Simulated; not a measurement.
Results of r²SCAN (plane waves, PAW) for zinc-blende CuBr.

Numerical settings: plane-wave cutoff 560 eV, 10×10×10 k mesh, Fermi–Dirac smearing 0.01 eV, no spin polarisation, scalar-relativistic PAW data made under PBE.

Computed points:

| V (Å³/atom) | E − E_lowest (meV/atom) | P (GPa) |
|---|---|---|
| 21.258 | 14.21 | 3.58 |
| 21.711 | 6.04 | 2.24 |
| 22.163 | 1.44 | 1.05 |
| 22.615 | 0.00 | -0.01 |
| 23.068 | 1.36 | -0.94 |
| 23.520 | 5.20 | -1.76 |
| 23.972 | 11.22 | -2.49 |

Estimate the bulk modulus and its pressure derivative from these points.

V0 = 22.613 Å³/atom, B0 = 49.5 GPa, B′ = 5.1 (fit to the energies at full precision).

Measured, for comparison: bulk modulus 36.6 GPa (temperature not stated, not corrected to a static lattice; as tabulated in Gopakumar et al. (2017), arXiv:1612.07068); equilibrium volume per atom 22.86 Å³/atom (low temperature, extrapolated to low temperature; as tabulated in arXiv:1206.3780). Computed less measured: bulk modulus +35 %, equilibrium volume per atom -1.1 %.

Computed values are for the static lattice.
